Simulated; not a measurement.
**SiS+ (doublet): correlated methods under varied settings**

What do other methods and options give for SiS+ (doublet) at this geometry, and how long do they take?

Computed with an electronic-structure code, Gaussian basis. Level: the settings change from run to run.

11 further runs of the same task are left out: 5 that didn't finish, 6 set aside as unsound or not needed.

## 1. The system

The geometry is a PBE0/def2-TZVP stationary point (not a proven minimum) of the parent state, kept for this charge and spin.

2 atoms, charge 1, spin multiplicity 2.

Atoms are counted from 1 here; the program's logs count them from 0.

Bond lengths: Si1–S2 1.930 Å.

## 2. CCSD on UHF/cc-pVTZ-DK

Contents of in.yaml:

```yaml
crystal:
  periodic: [false, false, false]
  atoms:
    - {symbol: Si, position_ang: [0.000000, 0.000000, 0.000000]}
    - {symbol: S, position_ang: [0.000000, 0.000000, 1.930000]}
basis:
  gaussian: {orbitals: cc-pVTZ-DK, point_charges: [{charge: -1.00, position_ang: [4.290, -0.557, 0.661]}]}
total_charge: 1
magnetization: {spin_polarized: true, initial_magnetization: 1}
correlation: {method: ccsd, electrons: valence}
scf: {omitted_lower_state_checks: [cluster_reference]}
output: {forces: true}
```

Command:

```sh
$ dft run in.yaml --threads 1 --pin off --events-out ev --progress --plain --max-ram 2393MiB
```

Standard output:

```text
Functional definition: HF
  name "HF"
  cite "Fock, Z. Phys. 61, 126 (1930) doi:10.1007/BF01340294"
  parent pbe
  exchange = exact_x
  correlation = 0
these checks for a lower state are left out or cut short: cluster_reference
405 factors; integrals over basis functions are off by at most 1.1e-3 eV
mean field evaluation 1: about -18715.9660 eV, gradient 2.3e1 eV
mean field evaluation 2: about -18716.1544 eV, gradient 2.3e1 eV
mean field evaluation 4: about -18720.0858 eV, gradient 2.3e0 eV
mean field evaluation 8: about -18720.1958 eV, gradient 4.2e-1 eV
mean field evaluation 16: about -18720.7166 eV, gradient 1.2e0 eV
mean field evaluation 32: about -18720.7912 eV, gradient 2.6e-1 eV
mean field evaluation 64: about -18720.8449 eV, gradient 4.8e-1 eV
mean field evaluation 96: about -18720.7475 eV, gradient 5.9e-1 eV
mean field evaluation 128: about -18720.8210 eV, gradient 9.6e-1 eV
mean field evaluation 160: about -18720.8379 eV, gradient 3.4e-1 eV
mean field evaluation 192: about -18720.1704 eV, gradient 6.0e-6 eV
mean field evaluation 224: about -18720.8207 eV, gradient 1.2e0 eV
mean field -18720.85501477 eV, -687.9787323414 hartree, gradient 8.8e-6 eV, S^2 0.824401; 16 other end points of the search recorded, 0 dependent functions left out
10 core orbitals not correlated: weight in the atoms' cores, before any rotation towards them, 1.000 or more for the frozen orbitals, at most 0.000 for the correlated occupied ones
reference -18720.85501477 eV, -687.9787323414 hartree; 5, 4 occupied and 53, 54 virtual orbitals, 405 factors
second order -5.52460576 eV of doubles, -0.00000000 eV of singles
cycle   1  -6.11301942 eV  change   -5.9e-1 eV  update   7.8e-2
cycle   2  -6.38101256 eV  change   -2.7e-1 eV  update   3.5e-2
cycle   3  -6.44397164 eV  change   -6.3e-2 eV  update   2.0e-2
cycle   4  -6.44888372 eV  change   -4.9e-3 eV  update   1.1e-2
cycle   5  -6.45405424 eV  change   -5.2e-3 eV  update   5.5e-3
cycle   6  -6.45578834 eV  change   -1.7e-3 eV  update   3.1e-3
cycle   7  -6.45649291 eV  change   -7.0e-4 eV  update   2.6e-3
cycle   8  -6.45685865 eV  change   -3.7e-4 eV  update   2.4e-3
cycle   9  -6.45701613 eV  change   -1.6e-4 eV  update   2.3e-3
cycle  10  -6.45873215 eV  change   -1.7e-3 eV  update   2.0e-3
cycle  11  -6.46041306 eV  change   -1.7e-3 eV  update   1.4e-3
cycle  12  -6.46039824 eV  change    1.5e-5 eV  update   6.8e-4
cycle  13  -6.46009916 eV  change    3.0e-4 eV  update   3.1e-4
cycle  14  -6.45999011 eV  change    1.1e-4 eV  update   1.1e-4
cycle  15  -6.46002447 eV  change   -3.4e-5 eV  update   4.8e-5
cycle  16  -6.46003372 eV  change   -9.3e-6 eV  update   2.3e-5
cycle  17  -6.46004309 eV  change   -9.4e-6 eV  update   1.2e-5
cycle  18  -6.46003728 eV  change    5.8e-6 eV  update   5.5e-6
cycle  19  -6.46003063 eV  change    6.7e-6 eV  update   3.0e-6
cycle  20  -6.46002783 eV  change    2.8e-6 eV  update   1.3e-6
cycle  21  -6.46002686 eV  change    9.7e-7 eV  update   6.7e-7
cycle  22  -6.46002660 eV  change    2.6e-7 eV  update   3.7e-7
cycle  23  -6.46002654 eV  change    6.4e-8 eV  update   1.7e-7
cycle  24  -6.46002657 eV  change   -3.1e-8 eV  update   9.7e-8
cycle  25  -6.46002654 eV  change    2.6e-8 eV  update   6.5e-8
the calculation of the forces begins
Total energy: -18727.31504131 eV, -688.2161339380 hartree
Relativity: scalar
Atom 0 at     0.000000     0.000000     0.000000 Å, force     0.615075    -0.079859    -3.404035 eV/Å
Atom 1 at     0.000000     0.000000     1.930000 Å, force     0.223675    -0.029041     3.432642 eV/Å
Dipole moment:     0.268790    -0.034899    -0.438072 e Å
Checks for a lower state left out: cluster_reference
```

Wall time 27 s (1 thread of AMD EPYC, shared host).

From the report: ⟨S²⟩ of the determinant 0.824 (pure doublet: 0.75); correlation -6.4600 eV; T1 0.047; largest double amplitude 0.07.

## 3. CASCI(5,4)/def2-SVP

Contents of in.yaml:

```yaml
crystal:
  periodic: [false, false, false]
  atoms:
    - {symbol: Si, position_ang: [0.000000, 0.000000, 0.000000]}
    - {symbol: S, position_ang: [0.000000, 0.000000, 1.930000]}
basis:
  gaussian: {orbitals: def2-SVP}
total_charge: 1
magnetization: {spin_polarized: false, initial_magnetization: 1}
correlation: {active_space: {window: {electrons: 5, orbitals: 4}, fixed_orbitals: true}}
```

Launched as before.

Standard output:

```text
Functional definition: HF
  name "HF"
  cite "Fock, Z. Phys. 61, 126 (1930) doi:10.1007/BF01340294"
  parent pbe
  exchange = exact_x
  correlation = 0
324 factors; integrals over basis functions are off by at most 1.1e-3 eV
mean field evaluation 1: about -18660.4342 eV, gradient 2.7e1 eV
mean field evaluation 2: about -18660.4366 eV, gradient 2.7e1 eV
mean field evaluation 4: about -18664.0203 eV, gradient 1.3e0 eV
mean field evaluation 8: about -18664.0577 eV, gradient 1.4e-1 eV
mean field evaluation 16: about -18663.2497 eV, gradient 1.6e1 eV
mean field evaluation 32: about -18664.5854 eV, gradient 1.7e-1 eV
mean field -18664.58537964 eV, -685.9108613915 hartree, gradient 1.5e-6 eV, S^2 0.750000; 7 other end points of the search recorded, 0 dependent functions left out
reference -18664.58537964 eV, -685.9108613915 hartree; 15, 14 occupied and 21, 22 virtual orbitals, 324 factors
state -18664.78278903 eV, -685.9181160527 hartree
Total energy: -18664.78278903 eV, -685.9181160527 hartree
```

Wall time 1.4 s (1 thread of AMD EPYC, shared host).

From the report: 6 determinants; active occupations 1.99, 1.98, 1.00, 0.03.

## 4. MP2 on ROHF/6-31++G**

Contents of in.yaml:

```yaml
crystal:
  periodic: [false, false, false]
  atoms:
    - {symbol: Si, position_ang: [0.000000, 0.000000, 0.000000]}
    - {symbol: S, position_ang: [0.000000, 0.000000, 1.930000]}
basis:
  gaussian: {orbitals: "6-31++G**"}
total_charge: 1
magnetization: {spin_polarized: false, initial_magnetization: 1}
correlation: {method: mp2, electrons: outside_noble_gas}
output: {forces: true}
```

Same command.

Standard output:

```text
Functional definition: HF
  name "HF"
  cite "Fock, Z. Phys. 61, 126 (1930) doi:10.1007/BF01340294"
  parent pbe
  exchange = exact_x
  correlation = 0
383 factors; integrals over basis functions are off by at most 7.5e-4 eV
mean field evaluation 1: about -18665.1712 eV, gradient 2.8e1 eV
mean field evaluation 2: about -18665.2187 eV, gradient 2.8e1 eV
mean field evaluation 4: about -18668.9825 eV, gradient 1.5e0 eV
mean field evaluation 8: about -18669.0125 eV, gradient 4.2e-1 eV
mean field evaluation 16: about -18669.0251 eV, gradient 7.7e-5 eV
mean field evaluation 32: about -18668.9152 eV, gradient 3.6e0 eV
mean field evaluation 64: about -18669.6149 eV, gradient 2.1e-1 eV
mean field -18669.61510270 eV, -686.0957003045 hartree, gradient 2.5e-6 eV, S^2 0.750000; 7 other end points of the search recorded, 0 dependent functions left out
mean field evaluation 96: about -18669.7154 eV, gradient 4.6e-3 eV
mean field evaluation 128: about -18669.6707 eV, gradient 5.2e-1 eV
mean field evaluation 160: about -18664.5724 eV, gradient 1.1e1 eV
mean field evaluation 192: about -18669.7036 eV, gradient 3.0e-1 eV
10 core orbitals not correlated: weight in the atoms' cores, before any rotation towards them, 1.000 or more for the frozen orbitals, at most 0.000 for the correlated occupied ones
reference -18669.61510270 eV, -686.0957003045 hartree; 5, 4 occupied and 31, 32 virtual orbitals, 383 factors
second order -4.25011280 eV of doubles, -0.05855918 eV of singles
the calculation of the forces begins
Total energy: -18673.92377467 eV, -686.2540410790 hartree
Atom 0 at     0.000000     0.000000     0.000000 Å, force     0.000000     0.000000    -3.968526 eV/Å
Atom 1 at     0.000000     0.000000     1.930000 Å, force    -0.000000    -0.000000     3.968526 eV/Å
Dipole moment:    -0.000000    -0.000000    -0.397271 e Å
```

Run time: 6.5 s. Hardware: 1 thread of AMD EPYC, shared host.

## 5. BCCD(T)/cc-pVDZ

Contents of in.yaml:

```yaml
crystal:
  periodic: [false, false, false]
  atoms:
    - {symbol: Si, position_ang: [0.000000, 0.000000, 0.000000]}
    - {symbol: S, position_ang: [0.000000, 0.000000, 1.930000]}
basis:
  gaussian: {orbitals: cc-pVDZ}
total_charge: 1
magnetization: {spin_polarized: false, initial_magnetization: 1}
hamiltonian: {xc: {name: r2SCAN}}
correlation: {method: bccd_t, electrons: all, diis_vectors: 4}
output: {forces: true}
```

The command is unchanged.

Standard output:

```text
Functional definition: r2SCAN
  name "r2SCAN"
  cite "Furness, Kaplan, Ning, Perdew & Sun, J. Phys. Chem. Lett. 11, 8208 (2020) doi:10.1021/acs.jpclett.0c02405"
  cite "Furness, Kaplan, Ning, Perdew & Sun, J. Phys. Chem. Lett. 11, 9248 (2020) doi:10.1021/acs.jpclett.0c03077"
  parent r2scan
  parameter k0 = 0.174
  parameter k1 = 0.065
  parameter a1 = 4.9479
  exchange = r2scan_x(k0 = k0, k1 = k1, a1 = a1)
  correlation = r2scan_c
377 factors; integrals over basis functions are off by at most 8.6e-4 eV
mean field evaluation 1: about -18693.3201 eV, gradient 4.2e1 eV
mean field evaluation 2: about -18693.3166 eV, gradient 4.2e1 eV
mean field evaluation 4: about -18699.9249 eV, gradient 1.5e1 eV
mean field evaluation 8: about -18701.1329 eV, gradient 3.4e0 eV
mean field evaluation 16: about -18701.1885 eV, gradient 3.1e-3 eV
mean field evaluation 32: about -18700.8005 eV, gradient 2.2e-6 eV
mean field evaluation 64: about -18682.1756 eV, gradient 1.9e1 eV
mean field evaluation 96: about -18700.8005 eV, gradient 1.5e-3 eV
mean field -18701.18848982 eV, -687.2560008801 hartree, gradient 2.6e-6 eV, S^2 0.750000; 7 other end points of the search recorded, 0 dependent functions left out
mean field evaluation 128: about -18670.7762 eV, gradient 9.8e-3 eV
mean field evaluation 160: about -18670.7508 eV, gradient 6.4e-1 eV
mean field evaluation 192: about -18666.7757 eV, gradient 8.2e-1 eV
reference -18669.84139805 eV, -686.1040165052 hartree; 15, 14 occupied and 21, 22 virtual orbitals, 377 factors
second order -6.09562082 eV of doubles, -0.36234608 eV of singles
cycle   1  -6.05423852 eV  change    3.9e-1 eV  update   1.4e-1
cycle   2  -6.34676590 eV  change   -2.9e-1 eV  update   8.0e-2
cycle   3  -6.43162988 eV  change   -8.5e-2 eV  update   2.3e-2
cycle   4  -6.44496939 eV  change   -1.3e-2 eV  update   8.0e-3
cycle   5  -6.44545753 eV  change   -4.9e-4 eV  update   2.6e-3
cycle   6  -6.44478893 eV  change    6.7e-4 eV  update   9.9e-4
cycle   7  -6.44450222 eV  change    2.9e-4 eV  update   4.0e-4
cycle   8  -6.44476345 eV  change   -2.6e-4 eV  update   2.1e-4
cycle   9  -6.44463178 eV  change    1.3e-4 eV  update   1.0e-4
cycle  10  -6.44472460 eV  change   -9.3e-5 eV  update   6.4e-5
cycle  11  -6.44466870 eV  change    5.6e-5 eV  update   4.2e-5
cycle  12  -6.44466895 eV  change   -2.5e-7 eV  update   2.8e-5
cycle  13  -6.44467403 eV  change   -5.1e-6 eV  update   1.7e-5
cycle  14  -6.44466316 eV  change    1.1e-5 eV  update   8.0e-6
cycle  15  -6.44466568 eV  change   -2.5e-6 eV  update   3.6e-6
cycle  16  -6.44466210 eV  change    3.6e-6 eV  update   1.8e-6
cycle  17  -6.44466311 eV  change   -1.0e-6 eV  update   9.4e-7
cycle  18  -6.44466299 eV  change    1.3e-7 eV  update   6.6e-7
cycle  19  -6.44466284 eV  change    1.5e-7 eV  update   4.0e-7
cycle  20  -6.44466308 eV  change   -2.4e-7 eV  update   2.7e-7
cycle  21  -6.44466315 eV  change   -6.9e-8 eV  update   1.9e-7
perturbative correction -0.39775627 eV, -0.0146172734 hartree
the calculation of the forces begins
Total energy: -18676.68381747 eV, -686.3554707810 hartree
Atom 0 at     0.000000     0.000000     0.000000 Å, force    -0.000000     0.000000    -0.868911 eV/Å
Atom 1 at     0.000000     0.000000     1.930000 Å, force    -0.000000     0.000000     0.868911 eV/Å
Dipole moment:    -0.000000    -0.000000    -0.695600 e Å
```

Run time: 39 s. Hardware: 1 thread of AMD EPYC, shared host.

From the report: correlation -6.8424 eV; largest double amplitude 0.08.

## 6. CCSDT on UHF/6-31G

Contents of in.yaml:

```yaml
crystal:
  periodic: [false, false, false]
  atoms:
    - {symbol: Si, position_ang: [0.000000, 0.000000, 0.000000]}
    - {symbol: S, position_ang: [0.000000, 0.000000, 1.930000]}
basis:
  gaussian: {orbitals: 6-31G}
total_charge: 1
magnetization: {spin_polarized: true, initial_magnetization: 1}
correlation: {method: ccsdt, electrons: valence}
scf: {lower_state_search: off}
output: {forces: true}
```

Same command.

Standard output:

```text
Functional definition: HF
  name "HF"
  cite "Fock, Z. Phys. 61, 126 (1930) doi:10.1007/BF01340294"
  parent pbe
  exchange = exact_x
  correlation = 0
these checks for a lower state are left out or cut short: starts, cluster_reference, orbital_swaps, neighbouring_geometries, increment
497 factors; integrals over basis functions are off by at most 4.3e-8 eV
mean field evaluation 1: about -18662.8498 eV, gradient 2.3e1 eV
mean field evaluation 2: about -18662.8567 eV, gradient 2.3e1 eV
mean field evaluation 4: about -18667.4451 eV, gradient 1.8e0 eV
mean field evaluation 8: about -18667.5125 eV, gradient 3.8e-3 eV
mean field -18667.51452076 eV, -686.0185053422 hartree, gradient 8.5e-6 eV, S^2 0.783343; 0 other end points of the search recorded, 0 dependent functions left out
10 core orbitals not correlated: weight in the atoms' cores, before any rotation towards them, 1.000 or more for the frozen orbitals, at most 0.000 for the correlated occupied ones
reference -18667.51452076 eV, -686.0185053422 hartree; 5, 4 occupied and 11, 12 virtual orbitals, 497 factors
second order -2.84437277 eV of doubles, -0.00000000 eV of singles
cycle   1  -2.78887536 eV  change    5.5e-2 eV  update   1.6e-1
cycle   2  -3.13014798 eV  change   -3.4e-1 eV  update   1.0e-1
cycle   3  -3.37917979 eV  change   -2.5e-1 eV  update   3.7e-2
cycle   4  -3.38179271 eV  change   -2.6e-3 eV  update   1.4e-2
cycle   5  -3.38997981 eV  change   -8.2e-3 eV  update   8.3e-3
cycle   6  -3.39996522 eV  change   -1.0e-2 eV  update   4.8e-3
cycle   7  -3.40012560 eV  change   -1.6e-4 eV  update   2.8e-3
cycle   8  -3.39924300 eV  change    8.8e-4 eV  update   1.5e-3
cycle   9  -3.40016951 eV  change   -9.3e-4 eV  update   8.1e-4
cycle  10  -3.40012830 eV  change    4.1e-5 eV  update   4.8e-4
cycle  11  -3.40038789 eV  change   -2.6e-4 eV  update   2.8e-4
cycle  12  -3.40043835 eV  change   -5.0e-5 eV  update   1.3e-4
cycle  13  -3.40047489 eV  change   -3.7e-5 eV  update   6.8e-5
cycle  14  -3.40054047 eV  change   -6.6e-5 eV  update   2.4e-5
cycle  15  -3.40054472 eV  change   -4.3e-6 eV  update   1.1e-5
cycle  16  -3.40054221 eV  change    2.5e-6 eV  update   4.1e-6
cycle  17  -3.40054113 eV  change    1.1e-6 eV  update   2.0e-6
cycle  18  -3.40053906 eV  change    2.1e-6 eV  update   8.8e-7
cycle  19  -3.40053847 eV  change    5.9e-7 eV  update   4.6e-7
cycle  20  -3.40053875 eV  change   -2.8e-7 eV  update   2.4e-7
cycle  21  -3.40053881 eV  change   -5.6e-8 eV  update   1.7e-7
cycle  22  -3.40053879 eV  change    1.7e-8 eV  update   1.2e-7
cycle  23  -3.40053881 eV  change   -2.1e-8 eV  update   7.7e-8
the calculation of the forces begins
mean field evaluation 16: about -18667.5145 eV, gradient 8.5e-6 eV
Total energy: -18670.91505958 eV, -686.1434728387 hartree
Atom 0 at     0.000000     0.000000     0.000000 Å, force    -0.000000    -0.000000    -3.437954 eV/Å
Atom 1 at     0.000000     0.000000     1.930000 Å, force    -0.000000     0.000000     3.437954 eV/Å
Dipole moment:     0.000000    -0.000000    -0.760006 e Å
Checks for a lower state left out: starts, cluster_reference, orbital_swaps, neighbouring_geometries, increment
```

Run time: 7.5 s. Hardware: 1 thread of AMD EPYC, shared host.

From the report: ⟨S²⟩ of the determinant 0.783 (pure doublet: 0.75); correlation -3.4005 eV; T1 0.042; largest double amplitude 0.12.

## 7. CISD/cc-pVTZ

Contents of in.yaml:

```yaml
crystal:
  periodic: [false, false, false]
  atoms:
    - {symbol: Si, position_ang: [0.000000, 0.000000, 0.000000]}
    - {symbol: S, position_ang: [0.000000, 0.000000, 1.930000]}
basis:
  gaussian: {orbitals: cc-pVTZ}
total_charge: 1
magnetization: {spin_polarized: false, initial_magnetization: 1}
correlation: {active_space: {ras: {orbitals: [4, 1, 53], electrons: 9, max_holes: 2, max_particles: 2}, fixed_orbitals: true}}
scf: {lower_state_search: off}
```

Same command.

Standard output:

```text
Functional definition: HF
  name "HF"
  cite "Fock, Z. Phys. 61, 126 (1930) doi:10.1007/BF01340294"
  parent pbe
  exchange = exact_x
  correlation = 0
these checks for a lower state are left out or cut short: stability, starts, cluster_reference, orbital_swaps, neighbouring_geometries, increment
405 factors; integrals over basis functions are off by at most 1.1e-3 eV
mean field evaluation 1: about -18666.9573 eV, gradient 2.9e1 eV
mean field evaluation 2: about -18667.1520 eV, gradient 2.9e1 eV
mean field evaluation 4: about -18670.8264 eV, gradient 1.8e0 eV
mean field evaluation 8: about -18670.8630 eV, gradient 4.0e-1 eV
mean field evaluation 16: about -18670.8753 eV, gradient 3.7e-4 eV
mean field -18670.87525434 eV, -686.1420100231 hartree, gradient 7.0e-6 eV, S^2 0.750000; 0 other end points of the search recorded, 0 dependent functions left out
reference -18670.87525434 eV, -686.1420100231 hartree; 15, 14 occupied and 53, 54 virtual orbitals, 405 factors
state -18677.46175327 eV, -686.3840593946 hartree
Total energy: -18677.46175327 eV, -686.3840593946 hartree
Checks for a lower state left out: stability, starts, cluster_reference, orbital_swaps, neighbouring_geometries, increment
```

It took 6 s on 1 thread of AMD EPYC, shared host.

From the report: 30,790 determinants.

## 8. NEVPT4(SD)(1,7)/6-31G

Contents of in.yaml:

```yaml
crystal:
  periodic: [false, false, false]
  atoms:
    - {symbol: Si, position_ang: [0.000000, 0.000000, 0.000000]}
    - {symbol: S, position_ang: [0.000000, 0.000000, 1.930000]}
basis:
  gaussian: {orbitals: 6-31G}
total_charge: 1
magnetization: {spin_polarized: false, initial_magnetization: 1}
correlation: {method: fic_nevpt4_sd, electrons: outside_noble_gas, active_space: {window: {electrons: 1, orbitals: 7}}}
```

Same command.

Standard output:

```text
Functional definition: HF
  name "HF"
  cite "Fock, Z. Phys. 61, 126 (1930) doi:10.1007/BF01340294"
  parent pbe
  exchange = exact_x
  correlation = 0
280 factors; integrals over basis functions are off by at most 1.1e-4 eV
mean field evaluation 1: about -18662.8365 eV, gradient 2.9e1 eV
mean field evaluation 2: about -18662.8433 eV, gradient 2.9e1 eV
mean field evaluation 4: about -18667.2915 eV, gradient 1.5e0 eV
mean field evaluation 8: about -18667.3190 eV, gradient 1.9e-1 eV
mean field evaluation 16: about -18667.6123 eV, gradient 5.6e-2 eV
mean field evaluation 32: about -18667.6115 eV, gradient 7.3e-3 eV
mean field -18667.61153299 eV, -686.0220704758 hartree, gradient 1.1e-6 eV, S^2 0.750000; 7 other end points of the search recorded, 0 dependent functions left out
reference -18667.61153299 eV, -686.0220704758 hartree; 15, 14 occupied and 11, 12 virtual orbitals, 280 factors
state -18667.61153299 eV, -686.0220704758 hartree
state -18667.61153299 eV, -686.0220704758 hartree; corrected -18669.90833170 eV, -686.1064762717 hartree
state -18667.32160331 eV, -686.0114157566 hartree
state -18667.32160331 eV, -686.0114157566 hartree; corrected -18670.62057984 eV, -686.1326509078 hartree
state -18667.32160331 eV, -686.0114157566 hartree; corrected -18670.62057984 eV, -686.1326509078 hartree
WARN: 6 active orbitals are nearly empty or full. The corrections depend on them more than the energy does, and are more stable in an active space without them
WARN: the results are in doubt because another end's mean lies 0.290 eV lower, and its corrected mean 0.712 eV higher
Total energy: -18670.62057984 eV, -686.1326509078 hartree
In doubt: another end's mean lies 0.290 eV lower, and its corrected mean 0.712 eV higher
```

Wall time 5 s (1 thread of AMD EPYC, shared host).

From the report: 3 determinants; active occupations 1.00, 0.00, 0.00, 0.00, 0.00, 0.00, 0.00. Mind the lines of doubt at the end of the log.

[end of part 1 of 2]
